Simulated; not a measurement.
**Data sheet: FeSb2 (DFT)**

FeSb2:
```
CELL_PARAMETERS angstrom
      5.77386     0.00000     0.00000
      0.00000     6.43124     0.00000
      0.00000     0.00000     3.11643
ATOMIC_POSITIONS crystal
  Fe 0.00000 0.00000 0.00000
  Fe 0.50000 0.50000 0.50000
  Sb 0.19071 0.35349 0.00000
  Sb 0.80929 0.64651 0.00000
  Sb 0.69071 0.14651 0.50000
  Sb 0.30929 0.85349 0.50000
```

Space group Pnnm (No. 58); conventional cell a = 5.7739 Å, b = 6.4312 Å, c = 3.1164 Å, α = β = γ = 90.00°.

Method: the unnamed program at the PBEsol level (PAW). Structure relaxed to zero pressure with the same functional. Other levels are named where they apply.

### Cell and energy

| Quantity | Result |
|---|---|
| Volume per atom | 19.29 Å³ |
| Density | 8.59 g/cm³ |
| Formation energy from the elements (no fitted shifts) | -0.094 eV/atom |

### Electronic structure

| Item | Value |
|---|---|
| Electronic character | metallic (no gap) |
| Density of states at the Fermi level | 0.13 states/eV per atom (mean over ±0.08 eV) |

### Magnetism

| Item | Value |
|---|---|
| Magnetic order | non-magnetic (starting moments vanished) |

### Mechanics

| Property | Value |
|---|---|
| Bulk modulus (Birch–Murnaghan fit) | 118 GPa |
| Pressure derivative B′ | 4.8 |

### Phonons

| Item | Value |
|---|---|
| Highest zone-centre frequency | 289 cm⁻¹ |
| Zone-centre stability | no imaginary mode at Γ |

Measured values beside these (the calculation is for a static lattice, so differences also hold thermal and zero-point effects unless the basis says static lattice):

| quantity | measured | PBEsol | basis and source |
|---|---|---|---|
| gap (eV) | 0.03 | 0.00 (no spin–orbit coupling) | indirect, optical conductivity (a second indirect gap at 6 meV is also reported); 0 K or low temperature; as given in A. Herzog, M. Marutzky, J. Sichelschmidt et al., Physical Review B (2010), arXiv:1012.3322 |

The workflow started from a Materials Project entry (that database holds measured and hypothetical structures alike); the Crystallography Open Database files this formula in space group No. 58, but the cells were not matched. Whether it is the stable phase at ambient conditions was not checked. The cell was relaxed with PBEsol under the symmetry of its start. The workflow began spin-polarised and lost its moments. As this level gives no gap, phonon frequencies hold no LO–TO term and depend on the k-mesh and smearing (Fermi–Dirac, 0.1 eV here). The references are the lowest solids computed at this level, not always the standard phases. Spin–orbit coupling is left out wherever it is not named.

Potentials: the later of the program's two PAW sets.
